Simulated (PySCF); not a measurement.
Zinc-blende AlP: MP2 at its full settings (solid-adapted correlation-consistent Gaussian bases, GTH-HF pseudopotentials and an all-electron correction) and at cheaper ones, in a cell of 2 atoms. Cheaper rows that name a basis but no k mesh used 4×4×4 k points; the GTH bases went with GTH-PADE pseudopotentials, and STO-3G and 6-31G* with all electrons.

```json
[
 {"level and setting": "MP2 (PySCF)", "equilibrium lattice constant a (Å)": "5.441", "bulk modulus (GPa)": "97.0"},
 {"level and setting": "MP2/6-31G* (2×2×2 k mesh) (PySCF)", "equilibrium lattice constant a (Å)": "5.529", "bulk modulus (GPa)": "94.8"},
 {"level and setting": "MP2/GTH-DZVP (PySCF)", "equilibrium lattice constant a (Å)": "5.407", "bulk modulus (GPa)": "96.0"},
 {"level and setting": "MP2/GTH-DZVP (2×2×2 k mesh) (PySCF)", "equilibrium lattice constant a (Å)": "5.507", "bulk modulus (GPa)": "90.5"},
 {"level and setting": "MP2/GTH-SZV (PySCF)", "equilibrium lattice constant a (Å)": "5.593", "bulk modulus (GPa)": "73.2"},
 {"level and setting": "MP2/GTH-SZV (2×2×2 k mesh) (PySCF)", "equilibrium lattice constant a (Å)": "5.686", "bulk modulus (GPa)": "70.7"},
 {"level and setting": "MP2/STO-3G (PySCF)", "equilibrium lattice constant a (Å)": "5.217", "bulk modulus (GPa)": "185"},
 {"level and setting": "MP2/STO-3G (Γ point alone) (PySCF)", "equilibrium lattice constant a (Å)": "5.687", "bulk modulus (GPa)": "120"},
 {"level and setting": "MP2/STO-3G (2×2×2 k mesh) (PySCF)", "equilibrium lattice constant a (Å)": "5.279", "bulk modulus (GPa)": "179"}
]
```

Largest shifts from the full settings: lattice constant a +4.52 % (MP2/STO-3G (Γ point alone)), against a difference of -0.18 % of the full result from the reference 5.451 Å (measured, static lattice: zero-point anharmonic expansion removed; as tabulated in Mejia-Rodriguez and Trickey (2018), arXiv:1807.09216); bulk modulus +91 % (MP2/STO-3G).

The full settings aren't shown to be converged themselves.

Run with cheap settings on purpose, which may leave them unconverged: MP2/6-31G* (2×2×2 k mesh), MP2/GTH-DZVP, MP2/GTH-DZVP (2×2×2 k mesh), MP2/GTH-SZV, MP2/GTH-SZV (2×2×2 k mesh), MP2/STO-3G, MP2/STO-3G (2×2×2 k mesh), MP2/STO-3G (Γ point alone).
